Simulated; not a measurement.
# CHSi (doublet): correlated methods under varied settings at distance C2–H3 = 1.501 Å

What do other methods and options give for CHSi (doublet) at this geometry, and how long do they take?

Method: the settings change from run to run; program: unnamed code, Gaussian basis.

16 further runs of the same task are left out: 10 that didn't finish, 6 set aside as unsound or not needed.

## (1) The geometry

The geometry derives from a PBE0/def2-TZVP stationary point (not a proven minimum). One bond is set to the value named and the two fragments are kept rigid.

3 atoms, charge 0, spin multiplicity 2.

Atoms are counted from 1 here; the program's logs count them from 0.

Bond lengths: Si1–C2 1.682 Å.

## (2) HF/cc-pVDZ

Input file in.yaml:

```yaml
crystal:
  periodic: [false, false, false]
  atoms:
    - {symbol: Si, position_ang: [0.000000, 0.000000, 1.621967]}
    - {symbol: C, position_ang: [0.000000, 0.000000, -0.060484]}
    - {symbol: H, position_ang: [0.000000, 0.000000, -1.561484]}
basis:
  gaussian: {orbitals: cc-pVDZ}
magnetization: {spin_polarized: true, initial_magnetization: 1}
hamiltonian: {xc: hf}
accuracy: high
output: {orbitals: {seedname: orbitals}}
```

Launch:

```console
> dft run in.yaml --threads 1 --pin off --events-out ev --progress --plain --max-ram 2393MiB
```

Output:

```text
Functional definition: HF
  name "HF"
  cite "Fock, Z. Phys. 61, 126 (1930) doi:10.1007/BF01340294"
  parent pbe
  exchange = exact_x
  correlation = 0
723 factors; integrals over basis functions are off by at most 3.2e-9 eV
mean field evaluation 1: about -8902.2905 eV, gradient 1.0e1 eV
mean field evaluation 2: about -8902.3000 eV, gradient 1.0e1 eV
mean field evaluation 4: about -8903.1492 eV, gradient 1.9e0 eV
mean field evaluation 8: about -8903.2404 eV, gradient 5.3e-1 eV
mean field evaluation 16: about -8903.3964 eV, gradient 7.0e-5 eV
mean field evaluation 32: about -8903.0289 eV, gradient 2.0e0 eV
mean field evaluation 64: about -8903.2423 eV, gradient 5.3e-1 eV
mean field evaluation 96: about -8902.0969 eV, gradient 3.3e-3 eV
mean field -8903.39635953 eV, -327.1937812741 hartree, gradient 3.6e-8 eV, S^2 1.199013; 3 other end points of the search recorded, 0 dependent functions left out
reference -8903.39635953 eV, -327.1937812741 hartree; 11, 10 occupied and 26, 27 virtual orbitals, 723 factors
Total energy: -8903.39635953 eV, -327.1937812741 hartree
```

Wall time 0.78 s (1 thread of Arm Neoverse V1, shared host).

From the report: ⟨S²⟩ of the determinant 1.199 (pure doublet: 0.75).

## (3) NEVPT2(1,6)/6-31G

Input file in.yaml:

```yaml
crystal:
  periodic: [false, false, false]
  atoms:
    - {symbol: Si, position_ang: [0.000000, 0.000000, 1.621967]}
    - {symbol: C, position_ang: [0.000000, 0.000000, -0.060484]}
    - {symbol: H, position_ang: [0.000000, 0.000000, -1.561484]}
basis:
  gaussian: {orbitals: 6-31G, point_charges: [{charge: 0.50, position_ang: [3.455, 0.159, 0.729]}]}
magnetization: {spin_polarized: false, initial_magnetization: 1}
correlation: {method: sc_nevpt2, electrons: outside_noble_gas, active_space: {window: {electrons: 1, orbitals: 6}}}
```

Same command.

Output:

```text
Functional definition: HF
  name "HF"
  cite "Fock, Z. Phys. 61, 126 (1930) doi:10.1007/BF01340294"
  parent pbe
  exchange = exact_x
  correlation = 0
299 factors; integrals over basis functions are off by at most 2.8e-4 eV
mean field evaluation 1: about -8901.0207 eV, gradient 1.0e1 eV
mean field evaluation 2: about -8901.0228 eV, gradient 1.0e1 eV
mean field evaluation 4: about -8901.5158 eV, gradient 2.9e0 eV
mean field evaluation 8: about -8901.5697 eV, gradient 1.4e-1 eV
mean field evaluation 16: about -8901.5316 eV, gradient 5.3e-1 eV
mean field evaluation 32: about -8901.5702 eV, gradient 1.3e-1 eV
mean field -8901.57058649 eV, -327.1266853523 hartree, gradient 9.1e-7 eV, S^2 0.750000; 7 other end points of the search recorded, 0 dependent functions left out
reference -8901.57058649 eV, -327.1266853523 hartree; 11, 10 occupied and 13, 14 virtual orbitals, 299 factors
state -8901.57058649 eV, -327.1266853523 hartree
state -8901.57058649 eV, -327.1266853523 hartree; corrected -8905.13257842 eV, -327.2575861413 hartree
WARN: 5 active orbitals are nearly empty or full. The corrections depend on them more than the energy does, and are more stable in an active space without them
Total energy: -8905.13257842 eV, -327.2575861413 hartree
```

It took 0.69 s on 1 thread of Arm Neoverse V1, shared host.

From the report: 6 determinants; active occupations 1.00, 0.00, 0.00, 0.00, 0.00, 0.00. 

## (4) MRCISD+Q(7,7)/6-31G

Input file in.yaml:

```yaml
crystal:
  periodic: [false, false, false]
  atoms:
    - {symbol: Si, position_ang: [0.000000, 0.000000, 1.621967]}
    - {symbol: C, position_ang: [0.000000, 0.000000, -0.060484]}
    - {symbol: H, position_ang: [0.000000, 0.000000, -1.561484]}
basis:
  gaussian: {orbitals: 6-31G}
magnetization: {spin_polarized: false, initial_magnetization: 1}
correlation: {method: fic_mrcisd_q, electrons: all, active_space: {window: {electrons: 7, orbitals: 7}}}
```

Same command.

Output:

```text
Functional definition: HF
  name "HF"
  cite "Fock, Z. Phys. 61, 126 (1930) doi:10.1007/BF01340294"
  parent pbe
  exchange = exact_x
  correlation = 0
299 factors; integrals over basis functions are off by at most 2.8e-4 eV
mean field evaluation 1: about -8900.8873 eV, gradient 1.0e1 eV
mean field evaluation 2: about -8900.8895 eV, gradient 1.0e1 eV
mean field evaluation 4: about -8901.3839 eV, gradient 2.9e0 eV
mean field evaluation 8: about -8901.4353 eV, gradient 1.7e-1 eV
mean field evaluation 16: about -8899.1327 eV, gradient 8.0e-3 eV
mean field evaluation 32: about -8899.2443 eV, gradient 1.3e0 eV
mean field -8901.43648410 eV, -327.1217571804 hartree, gradient 8.7e-6 eV, S^2 0.750000; 6 other end points of the search recorded, 0 dependent functions left out
reference -8901.43648410 eV, -327.1217571804 hartree; 11, 10 occupied and 13, 14 virtual orbitals, 299 factors
state -8903.94745366 eV, -327.2140336095 hartree
contracted CI cycle   1: correlation 0.00000000 eV, 0.0000000000 hartree, residual 1.15e1 eV
contracted CI cycle   2: correlation -1.92501979 eV, -0.0707431726 hartree, residual 2.34e0 eV
contracted CI cycle   3: correlation -2.01912029 eV, -0.0742013019 hartree, residual 6.15e-1 eV
contracted CI cycle   4: correlation -2.02619259 eV, -0.0744612042 hartree, residual 1.85e-1 eV
contracted CI cycle   5: correlation -2.02679137 eV, -0.0744832090 hartree, residual 5.60e-2 eV
contracted CI cycle   6: correlation -2.02684503 eV, -0.0744851809 hartree, residual 1.54e-2 eV
contracted CI cycle   7: correlation -2.02684923 eV, -0.0744853354 hartree, residual 4.50e-3 eV
contracted CI cycle   8: correlation -2.02684957 eV, -0.0744853478 hartree, residual 1.37e-3 eV
state -8903.94745366 eV, -327.2140336095 hartree; corrected -8906.07058087 eV, -327.2920570955 hartree
Total energy: -8906.07058087 eV, -327.2920570955 hartree
```

Run time: 3 s. Hardware: 1 thread of Arm Neoverse V1, shared host.

From the report: 304 determinants; active occupations 1.96, 1.92, 1.88, 0.98, 0.12, 0.08, 0.05.

## (5) CCSD(T)/6-31G

Input file in.yaml:

```yaml
crystal:
  periodic: [false, false, false]
  atoms:
    - {symbol: Si, position_ang: [0.000000, 0.000000, 1.621967]}
    - {symbol: C, position_ang: [0.000000, 0.000000, -0.060484]}
    - {symbol: H, position_ang: [0.000000, 0.000000, -1.561484]}
basis:
  gaussian: {orbitals: 6-31G}
magnetization: {spin_polarized: true, initial_magnetization: 1}
hamiltonian: {xc: {name: PBE}}
correlation: {method: ccsd_t, electrons: outside_noble_gas, diis_vectors: 12}
scf: {lower_state_search: full}
output: {forces: true}
```

Same command.

Output:

```text
Functional definition: PBE
  name "PBE"
  cite "Perdew, Burke & Ernzerhof, Phys. Rev. Lett. 77, 3865 (1996) doi:10.1103/PhysRevLett.77.3865"
  parent pbe
  parameter kappa = 0.804
  parameter beta = 0.06672455060314922
  exchange = pbe_x(kappa = kappa, mu = beta*pi^2/3)
  correlation = pbe_c(beta = beta)
299 factors; integrals over basis functions are off by at most 2.8e-4 eV
mean field evaluation 1: about -8913.6766 eV, gradient 2.9e1 eV
mean field evaluation 2: about -8913.6721 eV, gradient 2.9e1 eV
mean field evaluation 4: about -8916.4231 eV, gradient 1.6e1 eV
mean field evaluation 8: about -8918.5704 eV, gradient 1.2e-1 eV
mean field evaluation 16: about -8918.5700 eV, gradient 3.3e-5 eV
mean field evaluation 32: about -8918.5697 eV, gradient 7.0e-2 eV
mean field evaluation 64: about -8912.7930 eV, gradient 1.6e1 eV
mean field evaluation 96: about -8878.3740 eV, gradient 9.3e1 eV
mean field evaluation 128: about -8918.5726 eV, gradient 1.3e-1 eV
mean field evaluation 160: about -8918.5700 eV, gradient 1.0e-5 eV
mean field evaluation 192: about -8918.5732 eV, gradient 6.7e-2 eV
mean field evaluation 224: about -8918.5700 eV, gradient 3.7e-7 eV
mean field -8918.56997318 eV, -327.7514012904 hartree, gradient 3.7e-7 eV, S^2 0.756170; 12 other end points of the search recorded, 0 dependent functions left out
6 core orbitals not correlated: weight in the atoms' cores, before any rotation towards them, 1.000 or more for the frozen orbitals, at most 0.000 for the correlated occupied ones
reference -8901.07567813 eV, -327.1084978055 hartree; 5, 4 occupied and 13, 14 virtual orbitals, 299 factors
second order -3.99640943 eV of doubles, -0.25399899 eV of singles
cycle   1  -4.21496264 eV  change    2.7e-2 eV  update   8.3e-2
cycle   2  -4.45176245 eV  change   -2.4e-1 eV  update   3.3e-2
cycle   3  -4.53759033 eV  change   -8.6e-2 eV  update   1.7e-2
cycle   4  -4.55441413 eV  change   -1.7e-2 eV  update   8.0e-3
cycle   5  -4.56064620 eV  change   -6.2e-3 eV  update   4.8e-3
cycle   6  -4.56235676 eV  change   -1.7e-3 eV  update   2.5e-3
cycle   7  -4.56299409 eV  change   -6.4e-4 eV  update   1.1e-3
cycle   8  -4.56341722 eV  change   -4.2e-4 eV  update   5.6e-4
cycle   9  -4.56327439 eV  change    1.4e-4 eV  update   3.0e-4
cycle  10  -4.56337169 eV  change   -9.7e-5 eV  update   1.3e-4
cycle  11  -4.56334905 eV  change    2.3e-5 eV  update   3.6e-5
cycle  12  -4.56334590 eV  change    3.1e-6 eV  update   1.1e-5
cycle  13  -4.56335016 eV  change   -4.3e-6 eV  update   4.1e-6
cycle  14  -4.56334957 eV  change    6.0e-7 eV  update   1.6e-6
cycle  15  -4.56334978 eV  change   -2.1e-7 eV  update   5.7e-7
perturbative correction -0.20323687 eV, -0.0074688171 hartree
the calculation of the forces begins
Total energy: -8905.84226477 eV, -327.2836666337 hartree
Atom 0 at     0.000000     0.000000     1.621967 Å, force    -0.000000    -0.000000     2.978170 eV/Å
Atom 1 at     0.000000     0.000000    -0.060484 Å, force    -0.000000    -0.000000    -7.562434 eV/Å
Atom 2 at     0.000000     0.000000    -1.561484 Å, force    -0.000000    -0.000000     4.584263 eV/Å
Dipole moment:    -0.000000     0.000000    -0.105926 e Å
```

Run time: 4.5 s. Hardware: 1 thread of Arm Neoverse V1, shared host.

From the report: ⟨S²⟩ of the determinant 0.756 (pure doublet: 0.75); correlation -4.7666 eV; T1 0.020; largest double amplitude 0.15. The orbitals are Kohn-Sham ones, so correlation energy and T1 don't compare with those on Hartree-Fock orbitals.

## (6) CISD/STO-3G

Input file in.yaml:

```yaml
crystal:
  periodic: [false, false, false]
  atoms:
    - {symbol: Si, position_ang: [0.000000, 0.000000, 1.621967]}
    - {symbol: C, position_ang: [0.000000, 0.000000, -0.060484]}
    - {symbol: H, position_ang: [0.000000, 0.000000, -1.561484]}
basis:
  gaussian: {orbitals: STO-3G}
magnetization: {spin_polarized: false, initial_magnetization: 1}
correlation: {active_space: {ras: {orbitals: [4, 1, 4], electrons: 9, max_holes: 2, max_particles: 2}, fixed_orbitals: true}}
```

The command is unchanged.

Output:

```text
Functional definition: HF
  name "HF"
  cite "Fock, Z. Phys. 61, 126 (1930) doi:10.1007/BF01340294"
  parent pbe
  exchange = exact_x
  correlation = 0
169 factors; integrals over basis functions are off by at most 3.4e-5 eV
mean field evaluation 1: about -8797.0078 eV, gradient 9.6e0 eV
mean field evaluation 2: about -8797.0153 eV, gradient 9.5e0 eV
mean field evaluation 4: about -8797.5303 eV, gradient 2.6e0 eV
mean field evaluation 8: about -8797.6038 eV, gradient 2.5e-1 eV
mean field evaluation 16: about -8793.9335 eV, gradient 6.7e0 eV
mean field evaluation 32: about -8794.3829 eV, gradient 1.8e0 eV
mean field -8797.60648140 eV, -323.3060749596 hartree, gradient 1.4e-6 eV, S^2 0.750000; 6 other end points of the search recorded, 0 dependent functions left out
reference -8797.60648140 eV, -323.3060749596 hartree; 11, 10 occupied and 4, 5 virtual orbitals, 169 factors
state -8801.44540999 eV, -323.4471529832 hartree
Total energy: -8801.44540999 eV, -323.4471529832 hartree
```

Wall time 0.15 s (1 thread of Arm Neoverse V1, shared host).

From the report: 211 determinants.

[end of part 1 of 2]
